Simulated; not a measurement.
We consider rock-salt BaSe, described by PBE-D3(BJ) (PAW).

Run with plane-wave cutoff 520 eV, 10×10×10 k mesh, Fermi–Dirac smearing 0.01 eV, scalar-relativistic PAW data made under PBE.

Energies at three volumes about the minimum:

```tsv
V (Å³/atom)	E − E_lowest (meV/atom)
34.864	1.80
35.576	0.00
36.287	1.67
```

Fit a parabola by hand: where is the minimum, what lattice constant follows, and what is the bulk modulus?

Slopes: (0.00 − 1.80)/(35.576 − 34.864) = -2.528 and (1.67 − 0.00)/(36.287 − 35.576) = 2.349 meV/Å³. Curvature E″ = 2 × (2.349 − (-2.528))/(36.287 − 34.864) = 6.855 meV/Å⁶. From the middle of the first interval, the slope vanishes at V0 = 35.2200 − (-2.528)/6.855 = 35.589 Å³/atom. B = V0 E″ = 35.589 × 6.855 meV/Å³ × 0.1602 GPa per meV/Å³ = 39.1 GPa. With 8 atoms in the cube, a = (8 × 35.589)^(1/3) = 6.579 Å. The full Birch–Murnaghan fit to all volumes gives V0 = 35.576 Å³/atom and B0 = 39.0 GPa.

Measured, for comparison: lattice constant a 6.595 Å (room temperature, not corrected to a static lattice; as tabulated in Lucero et al. (2012), arXiv:1111.4515).
